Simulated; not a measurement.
# The cluster ZrTe2− (doublet): inputs that go wrong

Aim: try 3 inputs for the cluster ZrTe2− (doublet) as typed, read how each ends, and find what has to change.

Computed with an electronic-structure code, Gaussian basis. Level: the settings change from run to run.

6 further runs of the same task are left out: 6 set aside as unsound or not needed.

### 1 The molecule

The structure was relaxed beforehand with r2SCAN-D4 in a triple-zeta def2 set. Zr, Te take a core potential in def2 sets; no spin-orbit term is included.

3 atoms, charge -1, spin multiplicity 2.

Atoms are counted from 1 here; the program's logs count them from 0.

Bond lengths: Zr1–Te2 2.613 Å, Zr1–Te3 2.613 Å. Angles: Te2–Zr1–Te3 117.7°.

### 2 Input 1

Input file in.yaml:

```yaml
crystal:
  periodic: [false, false, false]
  atoms:
    - {symbol: Zr, position_ang: [0.715620, 0.103328, 0.537601]}
    - {symbol: Te, position_ang: [-1.171527, -1.609190, 1.113732]}
    - {symbol: Te, position_ang: [0.455917, 1.505872, -1.651324]}
basis:
  gaussian: {orbitals: def2-mTZVPP}
total_charge: -1
magnetization: {spin_polarized: true, initial_magnetization: 1}
hamiltonian: {xc: {name: HF}, pseudopotentials: {relativity: scalar}}
correlation: {method: ccsd_t, electrons: all}
scf: {omitted_lower_state_checks: [starts]}
```

Launch:

```
> dft run in.yaml --threads 4 --pin off --events-out ev --progress --plain --max-ram 3916MiB
```

Output:

```text
Functional definition: HF
  name "HF"
  cite "Fock, Z. Phys. 61, 126 (1930) doi:10.1007/BF01340294"
  parent pbe
  exchange = exact_x
  correlation = 0
these checks for a lower state are left out or cut short: starts
1221 factors; integrals over basis functions are off by at most 2.2e-4 eV
mean field evaluation 1: about -15794.7945 eV, gradient 2.3e1 eV
mean field evaluation 2: about -15794.8027 eV, gradient 2.3e1 eV
mean field evaluation 4: about -15800.0188 eV, gradient 4.9e0 eV
mean field evaluation 8: about -15800.3662 eV, gradient 3.5e-1 eV
mean field evaluation 16: about -15800.3976 eV, gradient 7.6e-2 eV
mean field evaluation 32: about -15799.6588 eV, gradient 1.5e0 eV
mean field evaluation 64: about -15800.1199 eV, gradient 2.9e-4 eV
mean field evaluation 96: about -15800.1881 eV, gradient 2.0e-2 eV
mean field -15800.41846916 eV, -580.6546688333 hartree, gradient 3.7e-6 eV, S^2 0.865393; 3 other end points of the search recorded, 0 dependent functions left out
determinant -15800.41846916 eV, -580.6546688333 hartree, with singles and doubles -15817.48455006 eV, -581.2818357387 hartree
determinant -15800.11988089 eV, -580.6436959170 hartree, with singles and doubles -15816.94510943 eV, -581.2620116612 hartree
determinant -15799.81962539 eV, -580.6326617305 hartree, with singles and doubles -15816.04143352 eV, -581.2288021841 hartree
determinant -15799.52327122 eV, -580.6217709157 hartree, with singles and doubles -15816.12400272 eV, -581.2318365460 hartree
determinant -15800.41846916 eV, -580.6546688333 hartree, with singles and doubles -15817.55335088 eV, -581.2843641221 hartree
```

Run time: 3.3 min. Hardware: 4 threads of Arm Neoverse V2, shared host.

Time ran out.

### 3 Input 2

Input file in.yaml:

```yaml
crystal:
  periodic: [false, false, false]
  atoms:
    - {symbol: Zr, position_ang: [0.521819, 0.106251, 0.335378]}
    - {symbol: Te, position_ang: [-1.109334, -1.616439, 1.139212]}
    - {symbol: Te, position_ang: [0.366366, 1.415439, -1.665109]}
basis:
  gaussian: {orbitals: def2-mTZVP, fitting: {mean_field: cc-pVTZ-jkfit}}
total_charge: -1
magnetization: {spin_polarized: true, initial_magnetization: 1}
hamiltonian: {xc: {name: CAM-B3LYP}}
scf: {omitted_lower_state_checks: [starts]}
```

Launched as before.

Output:

```text
Functional definition: CAM-B3LYP
  name "CAM-B3LYP"
  cite "Yanai, Tew & Handy, Chem. Phys. Lett. 393, 51 (2004) doi:10.1016/j.cplett.2004.06.011"
  cite "Iikura, Tsuneda, Yanai & Hirao, J. Chem. Phys. 115, 3540 (2001) doi:10.1063/1.1383587"
  cite "Becke, Phys. Rev. A 38, 3098 (1988) doi:10.1103/PhysRevA.38.3098"
  cite "Lee, Yang & Parr, Phys. Rev. B 37, 785 (1988) doi:10.1103/PhysRevB.37.785"
  cite "Vosko, Wilk & Nusair, Can. J. Phys. 58, 1200 (1980) doi:10.1139/p80-159"
  parameter alpha = 0.19
  parameter beta = 0.46
  parameter omega = 0.33/bohr
  parameter ac = 0.81
  # Exact exchange under (alpha + beta erf(omega r))/r, Becke's under what is left of 1/r.
  exchange = (1 - alpha - beta)*b88_x + beta*b88_x_sr(omega) + alpha*exact_x + beta*exact_x_lr(omega)
  correlation = (1 - ac)*vwn5_c + ac*lyp_c
these checks for a lower state are left out or cut short: starts
Error: <dir> the basis set cc-pVTZ-JKFIT has no functions for Zr
```

Run time: 0.1 s. Hardware: 4 threads of Arm Neoverse V2, shared host.

Diagnosis: Refused before any calculation. The fitting set named has no entry for an element of this molecule. Cure: leave the fitting key out, or name a set that covers all elements and suits the basis. Its coordinates are also moved off the relaxed structure.

### 4 Input 3

Input file in.yaml:

```yaml
crystal:
  periodic: [false, false, false]
  atoms:
    - {symbol: Zr, position_ang: [0.715620, 0.103328, 0.537601]}
    - {symbol: Te, position_ang: [-1.171527, -1.609190, 1.113732]}
    - {symbol: Te, position_ang: [0.455917, 1.505872, -1.651324]}
basis:
  gaussian: {orbitals: def2-mTZVP}
total_charge: -2
magnetization: {spin_polarized: true, initial_magnetization: 0}
hamiltonian: {xc: {name: HF}}
correlation: {method: mp2, frozen_orbitals: {Zr: 9}}
scf: {omitted_lower_state_checks: [starts]}
output: {forces: true}
```

Launched as before.

Output:

```text
Functional definition: HF
  name "HF"
  cite "Fock, Z. Phys. 61, 126 (1930) doi:10.1007/BF01340294"
  parent pbe
  exchange = exact_x
  correlation = 0
these checks for a lower state are left out or cut short: starts
Error: "frozen_orbitals" has no count for Te
```

Wall time 0.05 s (4 threads of Arm Neoverse V2, shared host).

What is wrong: The program refused the input. Frozen orbitals are typed for one element alone, and the program wants a count for each. It also asks for charge -2 and multiplicity 1, another species or state than the molecule above. Fix: leave frozen_orbitals out, or give every element a count that its core really has, and set charge and spin to those of the species named.

### 5 Summary

```
input                 level    ended                                                                                    cause     time
    1   CCSD(T)/def2-mTZVPP  timeout                                                                           the time limit  3.3 min
    2  CAM-B3LYP/def2-mTZVP  refused                       the fitting set named has no entry for an element of this molecule    0.1 s
    3        MP2/def2-mTZVP  refused  frozen orbitals are typed for one element alone, and the program wants a count for each   0.05 s
```

1 timeout, 2 refused. A refusal costs next to no computing time.
